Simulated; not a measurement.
# BN+ (doublet): from Hartree-Fock to the top rungs at distance B1–N2 = 1.172 Å, cc-pVDZ, part 2 of 2

Gaussian basis; cc-pVDZ, core rule «outside noble gas», up to 2 orbitals frozen. The steps go on from the part before.

## 11. CASSCF and MRCISD+Q, 7 electrons in 8 orbitals

Contents of in.yaml:

```yaml
crystal:
  periodic: [false, false, false]
  atoms:
    - {symbol: B, position_ang: [0.000000, 0.000000, 0.000000]}
    - {symbol: N, position_ang: [0.000000, 0.000000, 1.172000]}
basis:
  gaussian: {orbitals: cc-pVDZ}
total_charge: 1
magnetization: {spin_polarized: false, initial_magnetization: 1}
correlation: {method: fic_mrcisd_q, electrons: outside_noble_gas, active_space: {window: {electrons: 7, orbitals: 8}, shells: [{species: B, l: s, shell: 2}, {species: B, l: p, shell: 2}, {species: "N", l: s, shell: 2}, {species: "N", l: p, shell: 2}]}}
```

Started as:

```console
dft run in.yaml --threads 1 --pin off --events-out ev --progress --plain --max-ram 2393MiB
```

Log, cut to the lines that bear on the results:

```text
Functional definition: HF
  name "HF"
  cite "Fock, Z. Phys. 61, 126 (1930) doi:10.1007/BF01340294"
  parent pbe
[...]
493 factors; integrals over basis functions are off by at most 1.7e-7 eV
[...]
mean field -2136.26677928 eV, -78.5063561248 hartree, gradient 1.2e-6 eV, S^2 0.750000; 6 other end points of the search recorded, 0 dependent functions left out
reference -2136.26677928 eV, -78.5063561248 hartree; 6, 5 occupied and 22, 23 virtual orbitals, 493 factors
state -2140.02127897 eV, -78.6443314438 hartree
contracted CI cycle   1: correlation 0.00000000 eV, 0.0000000000 hartree, residual 1.43e1 eV
contracted CI cycle   2: correlation -2.21285850 eV, -0.0813210499 hartree, residual 2.38e0 eV
contracted CI cycle   3: correlation -2.27001395 eV, -0.0834214740 hartree, residual 4.69e-1 eV
contracted CI cycle   4: correlation -2.27239491 eV, -0.0835089725 hartree, residual 1.23e-1 eV
contracted CI cycle   5: correlation -2.27255503 eV, -0.0835148569 hartree, residual 3.18e-2 eV
contracted CI cycle   6: correlation -2.27256591 eV, -0.0835152567 hartree, residual 6.95e-3 eV
contracted CI cycle   7: correlation -2.27256644 eV, -0.0835152762 hartree, residual 1.55e-3 eV
contracted CI cycle   8: correlation -2.27256647 eV, -0.0835152772 hartree, residual 3.38e-4 eV
state -2140.02127897 eV, -78.6443314438 hartree; corrected -2142.36143718 eV, -78.7303306718 hartree
Total energy: -2142.36143718 eV, -78.7303306718 hartree
Checks for a lower state left out: starts, orbital_swaps
```

It took 3.2 s on 1 thread of Arm Neoverse V1, shared host.

From the report: 980 determinants; active occupations 1.99, 1.93, 1.76, 0.98, 0.23, 0.07, 0.03, 0.01.

## 12. CASSCF and NEVPT2, 7 electrons in 8 orbitals

Contents of in.yaml:

```yaml
crystal:
  periodic: [false, false, false]
  atoms:
    - {symbol: B, position_ang: [0.000000, 0.000000, 0.000000]}
    - {symbol: N, position_ang: [0.000000, 0.000000, 1.172000]}
basis:
  gaussian: {orbitals: cc-pVDZ}
total_charge: 1
magnetization: {spin_polarized: false, initial_magnetization: 1}
correlation: {method: sc_nevpt2, electrons: outside_noble_gas, active_space: {window: {electrons: 7, orbitals: 8}, shells: [{species: B, l: s, shell: 2}, {species: B, l: p, shell: 2}, {species: "N", l: s, shell: 2}, {species: "N", l: p, shell: 2}]}}
```

The command is unchanged.

Log, cut to the lines that bear on the results:

```text
Functional definition: HF
  name "HF"
  cite "Fock, Z. Phys. 61, 126 (1930) doi:10.1007/BF01340294"
  parent pbe
[...]
493 factors; integrals over basis functions are off by at most 1.7e-7 eV
[...]
mean field -2136.26677928 eV, -78.5063561248 hartree, gradient 1.2e-6 eV, S^2 0.750000; 6 other end points of the search recorded, 0 dependent functions left out
reference -2136.26677928 eV, -78.5063561248 hartree; 6, 5 occupied and 22, 23 virtual orbitals, 493 factors
state -2140.02127897 eV, -78.6443314438 hartree
state -2140.02127897 eV, -78.6443314438 hartree; corrected -2141.89425263 eV, -78.7131619561 hartree
Total energy: -2141.89425263 eV, -78.7131619561 hartree
Checks for a lower state left out: starts, orbital_swaps
```

It took 2.4 s on 1 thread of Arm Neoverse V1, shared host.

From the report: 980 determinants; active occupations 1.99, 1.93, 1.76, 0.98, 0.23, 0.07, 0.03, 0.01.

## 13. Full CI

Contents of in.yaml:

```yaml
crystal:
  periodic: [false, false, false]
  atoms:
    - {symbol: B, position_ang: [0.000000, 0.000000, 0.000000]}
    - {symbol: N, position_ang: [0.000000, 0.000000, 1.172000]}
basis:
  gaussian: {orbitals: cc-pVDZ}
total_charge: 1
magnetization: {spin_polarized: false, initial_magnetization: 1}
correlation: {method: fci, electrons: outside_noble_gas}
```

Launched as before.

Log, cut to the lines that bear on the results:

```text
Functional definition: HF
  name "HF"
  cite "Fock, Z. Phys. 61, 126 (1930) doi:10.1007/BF01340294"
  parent pbe
[...]
493 factors; integrals over basis functions are off by at most 1.7e-7 eV
[...]
mean field -2136.26677928 eV, -78.5063561248 hartree, gradient 1.2e-6 eV, S^2 0.750000; 6 other end points of the search recorded, 0 dependent functions left out
[...]
determinant -2136.26677928 eV, -78.5063561248 hartree, with singles and doubles -2141.84317332 eV, -78.7112848262 hartree
determinant -2135.85108705 eV, -78.4910797174 hartree, with singles and doubles -2141.33742109 eV, -78.6926987746 hartree
determinant -2135.70392254 eV, -78.4856715211 hartree, with singles and doubles -2140.14039464 eV, -78.6487088636 hartree
determinant -2136.26677928 eV, -78.5063561248 hartree, with singles and doubles -2141.88632067 eV, -78.7128704619 hartree
determinant -2135.85108705 eV, -78.4910797174 hartree, with singles and doubles -2141.34009780 eV, -78.6927971416 hartree
unrestricted determinant -2137.84736016 eV, -78.5644414010 hartree, S^2 1.7553
2 core orbitals not correlated: weight in the atoms' cores, before any rotation towards them, 1.000 or more for the frozen orbitals, at most 0.000 for the correlated occupied ones
reference -2136.26677928 eV, -78.5063561248 hartree; 4, 3 occupied and 22, 23 virtual orbitals, 493 factors
state -2142.37727547 eV, -78.7309127181 hartree
Total energy: -2142.37727547 eV, -78.7309127181 hartree
```

Run time: 3.1 min. Hardware: 1 thread of Arm Neoverse V1, shared host; peak memory 0.95 GiB.

From the report: 9,717,824 determinants, symmetry B2.

## 14. Natural occupations

Natural occupations of the FCI state about the gap (report; correlated orbitals 1 to 10): 1.972, 1.908, 1.758, 0.972, 0.221, 0.078, 0.037, 0.012, 0.006, 0.006. The count of effectively unpaired electrons, Σ n²(2 − n)², is 1.40; a single determinant of this spin has 1.

## 15. The ladder

The yardstick is full CI for this spin, exact in this basis with these frozen cores. Rows without a time come out of other runs: HF, MP2 and CCSD of CCSD(T), CCSDT of CCSDT(Q), CASSCF and MRCISD of the multireference runs.

Differences are taken before rounding.

```tsv
method	energy from the lowest ROHF (kcal/mol)	from FCI (kcal/mol)	time
ROHF	0.00	+140.91	
UHF	-36.73	+104.19	
RMP2	-112.36	+28.55	
UMP2	-109.22	+31.70	
CISD	-120.68	+20.23	0.81 s
RCCSD	-129.59	+11.32	
UCCSD	-132.50	+8.41	
RCCSD(T)	-140.15	+0.77	1.8 s
UCCSD(T)	-136.64	+4.27	3 s
BCCD(T)	-137.56	+3.35	2.2 s
RCCSDT	-140.45	+0.46	
UCCSDT	-139.90	+1.01	
RCCSDT(Q)	-141.36	-0.45	7.5 s
UCCSDT(Q)	-141.43	-0.52	8 s
CASSCF pair	-31.65	+109.27	
NEVPT2 pair	-111.06	+29.86	0.72 s
MRCISD pair	-122.58	+18.33	
MRCISD+Q pair	-129.64	+11.27	0.87 s
CASSCF valence	-86.58	+54.33	
NEVPT2 valence	-129.77	+11.14	2.4 s
MRCISD valence	-138.99	+1.92	
MRCISD+Q valence	-140.55	+0.37	3.2 s
FCI	-140.91	0	3.1 min
```

Among the levels timed on like hardware and quicker than the yardstick, those that no quicker one beats, quickest first: NEVPT2 pair (0.72 s, +29.86 kcal/mol); CISD (0.81 s, +20.23 kcal/mol); MRCISD+Q pair (0.87 s, +11.27 kcal/mol); RCCSD(T) (1.8 s, +0.77 kcal/mol); MRCISD+Q valence (3.2 s, +0.37 kcal/mol).


## 16. Summary of results

What follows sums up all 2 parts.

```
                         quantity                                                     value
          FCI from the ROHF energy                                                -6.1105 eV
                    RMP2 from FCI                                           +28.55 kcal/mol
                    UMP2 from FCI                                           +31.70 kcal/mol
                   RCCSD from FCI                                           +11.32 kcal/mol
                RCCSD(T) from FCI                                            +0.77 kcal/mol
                UCCSD(T) from FCI                                            +4.27 kcal/mol
               RCCSDT(Q) from FCI                                            -0.45 kcal/mol
               UCCSDT(Q) from FCI                                            -0.52 kcal/mol
             NEVPT2 pair from FCI                                           +29.86 kcal/mol
           MRCISD+Q pair from FCI                                           +11.27 kcal/mol
          NEVPT2 valence from FCI                                           +11.14 kcal/mol
levels within 1 kcal/mol (43 meV)  RCCSD(T), RCCSDT, RCCSDT(Q), UCCSDT(Q), MRCISD+Q valence
                    T1 diagnostic                                                     0.123
   effectively unpaired electrons                                                      1.40
```

RCCSD(T) misses by +0.77 kcal/mol, 0.5 % of the correlation energy. CCSD(T) misses by +0.77 kcal/mol on the restricted determinant and by +4.27 kcal/mol on the unrestricted one; the two need not hold the same state or core. RCCSDT(Q), UCCSDT(Q) fall below full CI: unrestricted runs freeze a spin-polarised core, another one than full CI's, and coupled cluster isn't variational. The occupations show some static correlation. Of the multireference levels listed MRCISD+Q valence comes nearest in total energy (+0.37 kcal/mol), which doesn't show that its space is the better one. These misses are within one basis, not against nature; the frozen cores of restricted and unrestricted runs differ, which can shift their rows.

Levels on UHF freeze UHF's core orbitals, full CI those of ROHF, so the U rows can settle a little off it for that reason alone.


MRCISD+Q valence reaches 0.37 kcal/mol from the reference in 3.2 s, where FCI took 3.1 min; the quickest level in the cost chart, NEVPT2 pair, takes 0.72 s and misses by 29.86 kcal/mol.
